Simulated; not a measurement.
**C5H4: geometry optimisation, by script**

What geometry does C5H4 take? Aim: a geometry optimisation, for C5H4, run from a script.

Computed with the Python package of the program. Level of theory: PBE/6-31G*.

**1. Starting point**

Bond lengths: C1–C2 1.201 Å, C2–C3 1.471 Å, C3–C4 1.471 Å, C4–C5 1.201 Å, C1–H6 1.066 Å, C3–H7 1.096 Å, C3–H8 1.096 Å, C5–H9 1.066 Å. Angles: C1–C2–C3 179.8°, C2–C1–H6 179.7°, C2–C3–C4 113.2°, C2–C3–H7 109.2°, C2–C3–H8 109.2°, C4–C3–H7 109.2°, C4–C3–H8 109.2°, H7–C3–H8 106.5°, C3–C4–C5 179.8°, C4–C5–H9 179.7°.

No structure file is read: the coordinates are typed or built in the script.

**2. Script**

File opt_c5h4.py:

```python
"""Minimum-energy structure of C5H4."""

import dft as az
import numpy as np

GEOMETRY = """
C    -2.18730   -0.78720    0.07450
C    -1.22480   -0.06870    0.05500
C    -0.04930    0.81490    0.03140
C     1.22390    0.08360   -0.05440
C     2.26580   -0.51030   -0.12460
H    -3.03810   -1.42880    0.09150
H    -0.13000    1.50050   -0.82020
H    -0.04770    1.43780    0.93350
H     3.18740   -1.04170   -0.18680
"""


def main() -> None:
    system = az.Crystal.molecule()
    for line in GEOMETRY.strip().splitlines():
        symbol, *xyz = line.split()
        system = system.atom(symbol, [float(v) for v in xyz])

    base = system.calculation().basis(gaussian="6-31G*").functional("PBE")
    symbols = [site.symbol for site in system.cartesian_sites]
    start = np.array([site.position_ang for site in system.cartesian_sites], dtype=float)
    def progress(event):
        if event["event"] == "relax_step":
            row = event["data"]
            print(f"step {row['step']:3d}  E = {row['lagrangian_ev']:.6f} eV  largest force component {row['allowed_force_max_ev_ang']:.4f} eV/A")


    data = base.relax(force_tolerance=0.02).session().plan().execute(on_event=progress).report
    end = np.array(data["positions_ang"])

    for key in ("converged", "free_energy_ev", "reference_energy_ev", "n_frozen", "n_occupied", "n_virtual"):
        print(f"{key:22s} {data[key]}")

    print("final positions (A) and the move of each atom")
    for symbol, xyz, old in zip(symbols, end, start):
        print(f"{symbol:2s} {xyz[0]:10.5f} {xyz[1]:10.5f} {xyz[2]:10.5f}   {np.linalg.norm(xyz - old):7.4f}")
    with open("c5h4_opt.xyz", "w") as handle:
        handle.write(f"{len(symbols)}\nrelaxed C5H4\n")
        handle.writelines(f"{s:2s} {x:11.6f} {y:11.6f} {z:11.6f}\n" for s, (x, y, z) in zip(symbols, end))


if __name__ == "__main__":
    main()
```

**3. Running it**

Run with:

```bash
$ python opt_c5h4.py
```

Without the output at hand: what should come out? Wanted: total energy; dipole moment; moves of the relaxation; energy gained; last largest force component.

**Answer**, as computed:

| quantity | value |
| --- | --- |
| total energy | -5238.7499 eV |
| dipole moment | 0.48 D |
| moves of the relaxation | 4 |
| energy gained | 0.035 eV |
| last largest force component | 0.0100 eV/Å |

In words: The relaxation took 4 moves; the largest shift is 0.029 Å. A measured dipole moment of C5H4 is 0.52 D (quoted in “Discovery of allenyl acetylene, H2CCCHCCH, in TMC-1. A study of the isomers of C5H4”, 2021, arxiv:2103.01125); the calculated 0.48 D misses it by -7.5 %. The end point is the stationary point reached from this start; no frequency run checks that it is a minimum, and the basis set is modest.

**Sources of the measured values.**

From “Discovery of allenyl acetylene, H2CCCHCCH, in TMC-1. A study of the isomers of C5H4”, 2021, arxiv:2103.01125, for the gas of C5H4: dipole moment 0.52 D.

Of two timed runs behind this (inputs of 9 atoms), the shorter took 5.7 s of wall time and the longer 6 s, on one thread of Intel Xeon 6975P-C (Granite Rapids). The hosts were shared with other jobs. The program was a development build.
